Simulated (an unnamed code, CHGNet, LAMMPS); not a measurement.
# How well does each level of theory give the equilibrium lattice constant a of rock-salt NaBr?

Reference value: 5.926 Å (measured, low temperature, zero-point motion not removed; as tabulated in Doll and Stoll (1998), arXiv:cond-mat/9801031).

```tsv
level (code)	value (Å)	difference (%)
ionic model catlow1977 (shell model, LAMMPS)	5.882	-0.74
CHGNet 0.3.0	6.055	+2.18
LDA (unnamed code)	5.785	-2.38
PBE (unnamed code)	6.036	+1.86
rVV10 (unnamed code)	5.946	+0.34
r²SCAN (unnamed code)	5.948	+0.37
r²SCAN+rVV10 (unnamed code)	5.898	-0.47
HSE06 (unnamed code)	5.992	+1.11
Hartree–Fock (unnamed code)	6.158	+3.91
```

Once the reference is moved by up to 0.33 % (a margin picked here for doubts on the reference and the settings, and for temperature and zero-point motion) and values within 0.10 % count as equal, the nearest can be rVV10 (+0.34 %), r²SCAN (+0.37 %) or r²SCAN+rVV10 (-0.47 %). Of all the levels in the table, Hartree–Fock (+3.91 %) misses by most.

The measured value isn't corrected to a static lattice, so vibrations enter the comparison. A static lattice is as a rule a little smaller than the measured one.  Cutoffs and k meshes differ between the levels. The unnamed code's density-functional and Hartree–Fock values are scalar-relativistic unless marked +SOC, with PAW data made under PBE.

Empirical potentials (ionic model catlow1977) are fitted to chosen data: where that held the value shown, agreement is built in, and what lay outside the fit can be far off. Machine-learned potentials (CHGNet 0.3.0) are trained on DFT data: a solid inside that data is no test of them.

Differences are worked out from the printed values.

The unnamed code is a quantum-chemistry and plane-wave program.
